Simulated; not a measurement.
**CO2 (carbon dioxide): levels of theory compared**

Wanted: a comparison of 6 runs (PBE0/STO-3G, UB3LYP/STO-3G, UPBE0/STO-3G, revPBE/STO-3G, UMP2/STO-3G, UCCSD(T)/STO-3G) of CO2 (carbon dioxide). 

The results are computed with an electronic-structure code.

**Experimental background.**

Carbon dioxide is a linear, centrosymmetric triatomic molecule. A C=O bond length of 2.1944 bohr, deduced from microwave spectra, is quoted from earlier work [1].

Raman spectra show the Fermi dyad formed by the symmetric stretch ν₁ and the bending overtone 2ν₂. In a laminar methane/air diffusion flame, coherent Raman scattering places its main peaks at 1285 and 1388 cm⁻¹, with hot bands at 1265 and 1409 cm⁻¹ [8]. In a natural fluid inclusion holding CO₂ mixed with CH₄, H₂S and N₂, the dyad lies at 1281 and 1384 cm⁻¹ at room temperature [5]. Both components are 4 cm⁻¹ lower there, possibly because of intermolecular interactions or wavenumber calibration. The harmonic stretching frequency lies between the two components and should not be matched to either.

High-resolution infrared absorption of the gas gives band centres for ¹²C¹⁶O₂ of 1932.477 ± 0.004 cm⁻¹ (3ν₂) and 2076.890 ± 0.003 cm⁻¹ (ν₁+ν₂) [4]. These two levels are also coupled by Fermi resonance. In ¹³C¹⁶O₂ the ν₁+ν₂ band lies at 2037.093 ± 0.006 cm⁻¹ [4], an isotope shift of 39.8 cm⁻¹. Hot bands starting from the singly excited bend are centred at 2093.356 ± 0.004 and 2129.769 ± 0.005 cm⁻¹ [4]. The rotational constants of the c and d components are 0.390377 and 0.391311 cm⁻¹ in the 11¹0 level of ¹²C¹⁶O₂, and 0.390723 and 0.391677 cm⁻¹ in 03¹0 [4]. They describe excited levels, not the equilibrium structure.

At the oxygen K-edge, photoion-yield spectra of low-pressure gas were calibrated against a line of helium-like nitrogen. The main resonance was fitted with π* and 3sσ components at 535.334 and 535.582 eV, each ± 0.04 eV, its vibrational structure being unresolved [7]. Rydberg peaks follow at 538.487 eV (3pπᵤ) and 539.595 eV (3d π_g), with the same uncertainty [6].

Removing both O 1s electrons from one oxygen atom requires 1173.2 ± 1.6 eV according to two-photon photoelectron spectroscopy at a free-electron laser [2]. A synchrotron coincidence value of 1174.7 ± 0.8 eV is quoted from previous work [3]. The two agree within their uncertainties. The corresponding energy for CO is higher by 3.75 ± 0.4 eV, an uncertainty that allows for contact-potential changes between the gases [3]. Creating one O 1s and one C 1s hole takes 848.6 ± 1.6 eV [2].

Ambient-pressure photoemission during CO oxidation over Pt(111) at 535 K shows gaseous CO₂ at an O 1s binding energy of 535.6 eV [10]. This is well below the vacuum-referenced O 1s ionisation energy of the free molecule, so the two scales should not be equated.

Complexation energies converted from enthalpies measured in liquid argon are −19.8 ± 0.8 kJ/mol with trimethylamine, averaged over ¹²CO₂ and ¹³CO₂, and −16.6 ± 0.8 kJ/mol with dimethyl ether, the latter from earlier work [9]. For dilute ¹³CO₂ in helium at room temperature, the interaction contribution to the second virial coefficient of ¹³C shielding is 2.47 ± 0.21 ppm mL/mol after subtraction of the bulk-susceptibility term [1].

Sources

[1] "Weak intermolecular interactions in gas-phase NMR" (2011, arXiv:1107.5261)
[2] "Experimental Verification of the Chemical Sensitivity of Two-Site Double Core-Hole States Formed by an X-ray FEL" (2012, arXiv:1205.0423)
[3] "Specific chemical bond relaxation unravelled by analysis of shake-up satellites in the oxygen single site double core hole spectrum of CO$_2$" (2021, arXiv:2105.13918)
[4] "Absorption Bands of Carbon Dioxide From 5.3 to 4.6 Microns" (1963, doi:10.6028/jres.067A.020)
[5] "Phase transitions in natural C-O-H-N-S fluid inclusions - implications for gas mixtures and the behavior of solid H2S at low temperatures" (2021, doi:10.1038/s41467-021-27269-6)
[6] "A new benchmark of soft X-ray transition energies of Ne, CO$_2$, and SF$_6$: paving a pathway towards ppm accuracy" (2022, arXiv:2203.03725)
[7] "A new benchmark of soft X-ray transition energies of Ne, CO2, and SF6: paving a pathway towards ppm accuracy" (2022, doi:10.1140/epjd/s10053-022-00355-0)
[8] "The ro-vibrational $\nu_2$ mode spectrum of methane investigated by ultrabroadband coherent Raman spectroscopy" (2023, arXiv:2307.12740)
[9] "A Combined Experimental/Quantum-Chemical Study of Tetrel, Pnictogen, and Chalcogen Bonds of Linear Triatomic Molecules" (2021, doi:10.3390/molecules26226767)
[10] "The new ambient-pressure X-ray photoelectron spectroscopy instrument at MAX-lab" (2012, doi:10.1107/S0909049512032700)

This is context; the session makes no direct comparison.

## (1) The structure to begin with

The species is CO2 (3 atoms), typed as a singlet with charge 0. As SMILES, `O=C=O`. The start is not the relaxed shape. At this shape the atoms don't form one bonded unit as the SMILES string has it.

Bond lengths: C2–O3 1.157 Å. A long contact: O1–C2 2.314 Å.

## (2) The energy at PBE0/STO-3G (run 1)

job.yaml

```yaml
crystal:
  periodic: [false, false, false]
  atoms:
    - {symbol: O, position_ang: [0.743133, -2.183888, 0.176393]}
    - {symbol: C, position_ang: [0.000120, 0.000050, 0.000070]}
    - {symbol: O, position_ang: [-0.371750, 1.091850, -0.088290]}
basis:
  gaussian:
    orbitals: STO-3G
accuracy: high
hamiltonian:
  xc: pbe0
```

Command:

```sh
$ dft run job.yaml --threads 1 --pin off --max-ram 3480MiB --events-out events.jsonl --progress --plain --runs-dir runs
```

The program printed:

```text
Warning: RAYON_NUM_THREADS=1 ignored (pool sized by the plan → 1); use --threads N
Functional definition: PBE0
  name "PBE0"
  parameter a = 0.25
  parameter kappa = 0.804
  parameter beta = 0.06672455060314922
  exchange = (1 - a)*pbe_x(kappa = kappa, mu = beta*pi^2/3) + a*exact_x
  correlation = pbe_c(beta = beta)
235 factors; integrals over basis functions are off by at most 2.2e-8 eV
mean field evaluation 1: about -5045.5388 eV, gradient 2.5e1 eV
mean field evaluation 2: about -4846.6837 eV, gradient 7.7e1 eV
mean field evaluation 4: about -5005.2619 eV, gradient 6.9e1 eV
mean field evaluation 8: about -5048.7709 eV, gradient 4.4e-1 eV
mean field evaluation 16: about -5048.7504 eV, gradient 1.6e-8 eV
mean field -5048.75038771 eV, -185.5381545823 hartree, gradient 1.6e-8 eV, S^2 0.000000; 2 other end points of the search recorded, 0 dependent functions left out
reference -5048.75038840 eV, -185.5381546078 hartree; 11, 11 occupied and 4, 4 virtual orbitals, 235 factors
Total energy: -5048.75038840 eV, -185.5381546078 hartree
```

Wall time 0.59 s (1 thread of Intel Xeon Platinum 8488C (Sapphire Rapids), shared host).

## (3) A single-point energy at UB3LYP/STO-3G (run 2)

in.yaml

```yaml
crystal:
  periodic: [false, false, false]
  atoms:
    - {symbol: O, position_ang: [0.743133, -2.183888, 0.176393]}
    - {symbol: C, position_ang: [0.000120, 0.000050, 0.000070]}
    - {symbol: O, position_ang: [-0.371750, 1.091850, -0.088290]}
basis:
  gaussian:
    orbitals: STO-3G
magnetization:
  spin_polarized: true
hamiltonian:
  xc: {name: B3LYP}
accuracy: high
```

Command:

```sh
$ dft run in.yaml --threads 1 --pin off --max-ram 3480MiB --events-out events.jsonl --progress --plain --runs-dir runs
```

The program printed:

```text
Warning: RAYON_NUM_THREADS=1 ignored (pool sized by the plan → 1); use --threads N
Functional definition: B3LYP
  name "B3LYP"
  parameter a0 = 0.2
  parameter ax = 0.72
  parameter ac = 0.81
  exchange = (1 - a0 - ax)*slater_x + ax*b88_x + a0*exact_x
  correlation = (1 - ac)*vwn_rpa_c + ac*lyp_c
235 factors; integrals over basis functions are off by at most 2.2e-8 eV
mean field evaluation 1: about -5050.5904 eV, gradient 1.7e1 eV
mean field evaluation 2: about -4849.8112 eV, gradient 5.2e1 eV
mean field evaluation 4: about -5006.7696 eV, gradient 4.6e1 eV
mean field evaluation 8: about -5053.5466 eV, gradient 2.7e-2 eV
mean field evaluation 16: about -5055.2006 eV, gradient 1.0e-1 eV
mean field evaluation 32: about -5055.2008 eV, gradient 5.3e-3 eV
mean field evaluation 64: about -5055.2014 eV, gradient 1.9e-3 eV
mean field -5055.20083883 eV, -185.7752042887 hartree, gradient 1.6e-8 eV, S^2 0.981599; 9 other end points of the search recorded, 0 dependent functions left out
reference -5055.20085664 eV, -185.7752049433 hartree; 11, 11 occupied and 4, 4 virtual orbitals, 235 factors
Total energy: -5055.20085664 eV, -185.7752049433 hartree
```

Wall time 16 s (1 thread of Intel Xeon Platinum 8488C (Sapphire Rapids), shared host); peak memory 0.11 GiB.

Runs 3 to 5 aren't shown in full; the table further down has their settings and results.

## (4) A single-point energy at UCCSD(T)/STO-3G (run 6)

input.yaml

```yaml
crystal:
  periodic: [false, false, false]
  atoms:
    - {symbol: O, position_ang: [0.743133, -2.183888, 0.176393]}
    - {symbol: C, position_ang: [0.000120, 0.000050, 0.000070]}
    - {symbol: O, position_ang: [-0.371750, 1.091850, -0.088290]}
basis:
  gaussian: {orbitals: STO-3G}
correlation: {method: ccsd_t, frozen_orbitals: {C: 1, O: 1}}
magnetization: {spin_polarized: true, initial_magnetization: 0}
scf: {omitted_lower_state_checks: [cluster_reference, increment]}
accuracy: high
```

Command:

```sh
$ dft run input.yaml --threads 1 --pin off --max-ram 3480MiB --events-out events.jsonl --progress --plain --runs-dir runs
```

The program printed:

```text
Warning: RAYON_NUM_THREADS=1 ignored (pool sized by the plan → 1); use --threads N
[... 25 lines left out ...]
3 core orbitals not correlated: weight in the atoms' cores, before any rotation towards them, 1.000 or more for the frozen orbitals, at most 0.000 for the correlated occupied ones
[... 64 lines left out ...]
WARN: these amplitudes may be one of several solutions (largest doubles amplitude 0.53, level shift 0.00 eV)
Total energy: -5038.59138592 eV, -185.1648181527 hartree
Checks for a lower state left out: cluster_reference, increment
```

It took 1.6 s on 1 thread of Intel Xeon Platinum 8488C (Sapphire Rapids), shared host.

## (5) Overview of the runs

```tsv
run	level	frozen core orbitals	energy (Eh)	wall time
1	PBE0/STO-3G	–	-185.538155	0.59 s
2	UB3LYP/STO-3G	–	-185.775205	16 s
3	UPBE0/STO-3G	–	-185.607398	18 s
4	revPBE/STO-3G	–	-185.690759	0.91 s
5	UMP2/STO-3G	3	-185.111163	1.4 s
6	UCCSD(T)/STO-3G	3	-185.164818	1.6 s
```

## (6) Results

```
                                          quantity          value
                               run 6: total energy  -185.16482 Eh
run 6: correlation energy (3 core orbitals frozen)     -191.2 mEh
                             run 6: (T) correction      -9.03 mEh
                                       run 6: ⟨S²⟩          0.992
                              run 6: T1 diagnostic          0.029
```

What this shows: Totals of different functionals can't be ranked against each other. Spin contamination: run 2 ⟨S²⟩ = 0.98, run 3 ⟨S²⟩ = 0.99, run 5 ⟨S²⟩ = 0.99, run 6 ⟨S²⟩ = 0.99. All runs together took 39 s, the longest 18 s.
